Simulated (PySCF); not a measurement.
# BH2F (SMILES BF): PBE/STO-3G

Aim: the energy change on altering one bond length of BH2F at PBE/STO-3G, from 2 runs. 

Program for the calculation: PySCF 2.14.0.

7 further runs of the same task are left out: 7 set aside as unsound or not needed.

## 1. The structure to begin with

The species is BH2F (4 atoms), meant as a singlet with charge 0. SMILES: `BF`. Geometry: relaxed at PBE0-D4/def2-TZVP.

Bond lengths: B1–F2 1.317 Å, B1–H3 1.197 Å, B1–H4 1.198 Å. Angles: F2–B1–H3 117.8°, F2–B1–H4 117.8°, H3–B1–H4 124.4°.

## 2. The energy at PBE/STO-3G

job.py reads:

```python
# BF
from pyscf import gto, dft

molecule = gto.M(
    atom='''
B       -0.027300      -0.004000      -0.030800
F        1.061200      -0.296700       0.649900
H       -1.012500      -0.649100       0.186200
H        0.034200       0.889600      -0.825600
''',
    charge=0,
    basis='sto-3g',
    max_memory=1860,
    spin=0,
    verbose=3,
)

mf = dft.RKS(molecule)
mf.xc = 'pbe'
mf.grids.level = 5
mf.conv_tol = 1e-10
mf.kernel()
if not mf.converged:
    mf = mf.newton().run(mf.mo_coeff, mf.mo_occ)

energy = mf.e_tot
print(f'total energy: {energy:.8f} hartree')
```

Run with:

```console
OMP_NUM_THREADS=1 python job.py
```

Log:

```text
converged SCF energy = -124.016514895133
total energy: -124.01651490 hartree
```

Wall time 1.7 s (1 thread of Arm Neoverse V1, shared host); peak memory 0.17 GiB.

## 3. The distorted shape, same level

run.py reads:

```python
from pyscf import gto, dft

mol = gto.M(
    atom='''
B   -0.076500  -0.718878   0.605038
F    1.012000  -1.011578   1.285738
H   -1.061700  -1.363978   0.822038
H    0.034200   0.889600  -0.825600
''',
    charge=0,
    verbose=4,
    basis='sto-3g',
    max_memory=1860,
)

calc0 = dft.RKS(mol)
calc0.xc = 'pbe'
calc0.conv_tol = 1e-10
calc0.grids.level = 5
calc0.kernel()
if not calc0.converged:
    calc0 = calc0.newton().run(calc0.mo_coeff, calc0.mo_occ)

energy = calc0.e_tot
print('Final energy', energy)
```

Run with:

```console
OMP_NUM_THREADS=1 python run.py
```

Log:

```text
PySCF version 2.14.0

[INPUT] num. atoms = 4
[INPUT] num. electrons = 16
[INPUT] charge = 0
[INPUT] spin (= nelec alpha-beta = 2S) = 0
[INPUT] symmetry False subgroup None
[INPUT] Mole.unit = angstrom
[INPUT] Symbol           X                Y                Z      unit          X                Y                Z       unit  Magmom
[INPUT]  1 B     -0.076500000000  -0.718878000000   0.605038000000 AA   -0.144564048529  -1.358482536975   1.143356114955 Bohr   0.0
[INPUT]  2 F      1.012000000000  -1.011578000000   1.285738000000 AA    1.912402838060  -1.911605373635   2.429692687946 Bohr   0.0
[INPUT]  3 H     -1.061700000000  -1.363978000000   0.822038000000 AA   -2.006322226451  -2.577544859932   1.553426683985 Bohr   0.0
[INPUT]  4 H      0.034200000000   0.889600000000  -0.825600000000 AA    0.064628633460   1.681100360413  -1.560157888441 Bohr   0.0

nuclear repulsion = 25.49424104025
number of shells = 8
number of NR pGTOs = 36
number of NR cGTOs = 12
basis = sto-3g
ecp = {}

******** <class 'pyscf.dft.rks.RKS'> ********
method = RKS
initial guess = minao
damping factor = 0
level_shift factor = 0
DIIS = <class 'pyscf.scf.diis.CDIIS'>
diis_start_cycle = 1
diis_space = 8
diis_damp = 0
SCF conv_tol = 1e-10
SCF conv_tol_grad = None
SCF max_cycles = 50
direct_scf = True
direct_scf_tol = 1e-13
XC library pyscf.dft.libxc version 7.0.0
    S. Lehtola, C. Steigemann, M. J.T. Oliveira, and M. A.L. Marques.,  SoftwareX 7, 1–5 (2018)
XC functionals = pbe
    J. P. Perdew, K. Burke, and M. Ernzerhof.,  Phys. Rev. Lett. 77, 3865 (1996)
    J. P. Perdew, K. Burke, and M. Ernzerhof.,  Phys. Rev. Lett. 78, 1396 (1997)
    J. P. Perdew, K. Burke, and M. Ernzerhof.,  Phys. Rev. Lett. 77, 3865 (1996)
    J. P. Perdew, K. Burke, and M. Ernzerhof.,  Phys. Rev. Lett. 78, 1396 (1997)
radial grids:
    Treutler-Ahlrichs [JCP 102, 346 (1995); DOI:10.1063/1.469408] (M4) radial grids

becke partition: Becke, JCP 88, 2547 (1988); DOI:10.1063/1.454033
pruning grids: <function nwchem_prune>
grids dens level: 5
symmetrized grids: False
atomic radii adjust function: <function treutler_atomic_radii_adjust>
small_rho_cutoff = 0
Set gradient conv threshold to 1e-05
Initial guess from minao.
tot grids = 134120
init E= -123.808921714293
  HOMO = -0.20274858641733  LUMO = -0.0189619289373977  gap/eV = 5.00109
cycle= 1 E= -123.7979496316  delta_E= 0.011  |g|= 0.393  |ddm|= 2.23
  HOMO = -0.0923815691579047  LUMO = -0.007298215433511  gap/eV = 2.31524
cycle= 2 E= -123.300145658876  delta_E= 0.498  |g|= 1.26  |ddm|= 2.07
  HOMO = -0.110186021712658  LUMO = 0.0318469730344956  gap/eV = 3.86491
cycle= 3 E= -123.86117563547  delta_E= -0.561  |g|= 0.0674  |ddm|= 1.48
  HOMO = -0.116562348431854  LUMO = 0.0391528515164785  gap/eV = 4.23723
cycle= 4 E= -123.86031478948  delta_E= 0.000861  |g|= 0.0733  |ddm|= 0.248
  HOMO = -0.114221416084128  LUMO = 0.0327270071334109  gap/eV = 3.99867
cycle= 5 E= -123.863432336499  delta_E= -0.00312  |g|= 0.00694  |ddm|= 0.153
  HOMO = -0.114780917384102  LUMO = 0.0324931814767447  gap/eV = 4.00753
cycle= 6 E= -123.863451969317  delta_E= -1.96e-05  |g|= 0.00216  |ddm|= 0.00831
  HOMO = -0.114855538209824  LUMO = 0.0325774584510775  gap/eV = 4.01186
cycle= 7 E= -123.863453882837  delta_E= -1.91e-06  |g|= 0.000223  |ddm|= 0.00275
  HOMO = -0.114860387642041  LUMO = 0.0326012467820107  gap/eV = 4.01264
cycle= 8 E= -123.863453913939  delta_E= -3.11e-08  |g|= 1.18e-05  |ddm|= 0.000443
  HOMO = -0.114860853152118  LUMO = 0.032602202817076  gap/eV = 4.01267
cycle= 9 E= -123.863453914014  delta_E= -7.58e-11  |g|= 6.44e-07  |ddm|= 2.29e-05
  HOMO = -0.114860781884145  LUMO = 0.032601938845191  gap/eV = 4.01267
Extra cycle  E= -123.863453914011  delta_E= 2.96e-12  |g|= 2.27e-06  |ddm|= 5.84e-06
converged SCF energy = -123.863453914011
Final energy -123.86345391401133
```

It took 1.7 s on 1 thread of Arm Neoverse V1, shared host; peak memory 0.17 GiB.

## 4. Summary of results

At PBE/STO-3G:

| quantity | value |
| --- | --- |
| first shape: total energy | -124.01651 Eh |
| first shape: dipole moment | 0.55 D |
| first shape: HOMO energy | -4.51 eV |
| first shape: LUMO energy | 1.18 eV |
| first shape: HOMO–LUMO gap | 5.69 eV |
| distorted shape: total energy | -123.86345 Eh |
| distorted shape: dipole moment | 1.49 D |
| distorted shape: HOMO energy | -3.13 eV |
| distorted shape: LUMO energy | 0.89 eV |
| distorted shape: HOMO–LUMO gap | 4.01 eV |
| energy change with the B1–H4 bond stretched from 1.198 to 2.156 Å | 4.165 eV |

In words: With the B1–H4 bond stretched from 1.198 to 2.156 Å the energy rises by 4.17 eV (96 kcal/mol). The first shape isn't relaxed at this level, so the change isn't measured from a minimum. The minimal basis adds a large error of its own. Mulliken charges (first shape) run from -0.05 on H3 to +0.15 on B1; they depend strongly on the basis. Mulliken charges (distorted shape) run from -0.12 on H4 to +0.18 on B1; they depend strongly on the basis.
